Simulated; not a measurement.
According to the unnamed program at the PBEsol level (PAW), Os in the hcp (Mg type) structure (P6_3/mmc) relaxes to a = 2.729 Å, c = 4.310 Å. Os has 12 nearest neighbours from 2.67 Å (anticuboctahedral).

Electronic character: metallic (no gap).

Measured, for comparison: V (Å³/atom) 13.85 [static lattice; 0 K; as given in K. Lejaeghere, V. Van Speybroeck, G. Van Oost et al., Critical reviews in solid state and materials sciences (2013), arXiv:1204.2733] against 13.89. The calculation is for a static lattice.

Symmetry was held in the PBEsol relaxation. No spin polarisation was allowed. Axis ratios of metals converge slowly with the k-mesh, so a and c are less sure than the volume. Spin–orbit coupling is left out wherever it is not named.

Potentials: the earlier of the program's two PAW sets. The files were generated under PBE; for other functionals the program regenerates the frozen cores, and for LDA and PBEsol the local potential too.
